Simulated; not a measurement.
# Bi, first-principles data

Bi:
```yaml
crystal:
  lattice:
    - [2.26744, 1.30911, 4.12388]
    - [-2.26744, 1.30911, 4.12388]
    - [0.00000, -2.61821, 4.12388]
  atoms:
    - { symbol: Bi, position: [0.23164, 0.23164, 0.23164] }
    - { symbol: Bi, position: [0.76836, 0.76836, 0.76836] }
```

Space group R-3m (No. 166), A7 (α-As type); conventional cell a = 4.535 Å, b = 4.535 Å, c = 12.372 Å, α = 90.00°, β = 90.00°, γ = 120.00°.

Method: the unnamed program at the r²SCAN level (PAW). The cell and atoms are relaxed at this level. Other levels are named where they apply.

### Cell and energy

```
Item                 Result
---------------  ----------
Volume per atom    36.72 Å³
Density          9.45 g/cm³
```

### Electronic structure

```
Item                                                                                                       Result
------------------------------------  ---------------------------------------------------------------------------
Electronic character                  no gap, with almost no states at the Fermi level (zero-gap or semimetallic)
Density of states at the Fermi level                                 0.03 states/eV per atom (mean over ±0.08 eV)
HSE06 gap on the r²SCAN cell              0.09 eV (a hybrid on a coarse mesh can open a false gap in a semimetal)
Gap with spin–orbit coupling                                                                      none (metallic)
```

### Mechanics

```
Quantity                                                                                                      Result
--------------------------------------------  ----------------------------------------------------------------------
Bulk modulus (Birch–Murnaghan fit)                                                                          24.4 GPa
Pressure derivative B′                                                                                           9.2
Elastic constants (relaxed ions, GPa)         C11 = 69.6, C12 = 25.6, C13 = 19.9, C14 = -6.9, C33 = 25.5, C44 = 10.4
Mechanical stability                                                          stable (all eigenvalues of C positive)
Hill bulk and shear moduli                                                                         28.7 and 12.8 GPa
Young's modulus                                                                                             33.5 GPa
Poisson's ratio                                                                                                 0.31
Debye temperature from the elastic constants                                                                   117 K
```

### Phonons

```
Quantity                                       Result
-----------------------------  ----------------------
Highest zone-centre frequency                114 cm⁻¹
Zone-centre stability          no imaginary mode at Γ
```

Measured values beside these (the calculation is for a static lattice, so differences also hold thermal and zero-point effects unless the basis says static lattice):

| quantity | measured | r²SCAN | basis and source |
|---|---|---|---|
| V (Å³/atom) | 35.13 | 36.72 | static lattice; 0 K; as given in K. Lejaeghere, V. Van Speybroeck, G. Van Oost et al., Critical reviews in solid state and materials sciences (2013), arXiv:1204.2733 |
| B₀ (GPa) | 32.1 | 24.4 | static lattice; 0 K; as given in K. Lejaeghere, V. Van Speybroeck, G. Van Oost et al., Critical reviews in solid state and materials sciences (2013), arXiv:1204.2733 |
| C11 (GPa) | 69.3 | 69.6 | 0 K or low temperature; 4 K; as given in B. Arnaud, S. Lebègue, G. Raffy, Physical review. B. (2016), arXiv:1602.08959 |
| C12 (GPa) | 24.5 | 25.6 | 0 K or low temperature; 4 K; as given in B. Arnaud, S. Lebègue, G. Raffy, Physical review. B. (2016), arXiv:1602.08959 |
| C13 (GPa) | 25.4 | 19.9 | 0 K or low temperature; 4 K; as given in B. Arnaud, S. Lebègue, G. Raffy, Physical review. B. (2016), arXiv:1602.08959 |
| C33 (GPa) | 40.4 | 25.5 | 0 K or low temperature; 4 K; as given in B. Arnaud, S. Lebègue, G. Raffy, Physical review. B. (2016), arXiv:1602.08959 |
| C44 (GPa) | 13.5 | 10.4 | 0 K or low temperature; 4 K; as given in B. Arnaud, S. Lebègue, G. Raffy, Physical review. B. (2016), arXiv:1602.08959 |

Symmetry was held in the r²SCAN relaxation. As this level gives no gap, shear constants depend on the k-mesh and smearing (Fermi–Dirac, 0.1 eV here). As this level gives no gap, phonon frequencies hold no LO–TO term and depend on the k-mesh and smearing (Fermi–Dirac, 0.1 eV here). Axis ratios of metals converge slowly with the k-mesh, so a and c are less sure than the volume. Spin–orbit coupling is left out wherever it is not named.

Potentials: the earlier of the program's two PAW sets. The files were generated under PBE; for other functionals the program regenerates the frozen cores, and for LDA and PBEsol the local potential too.
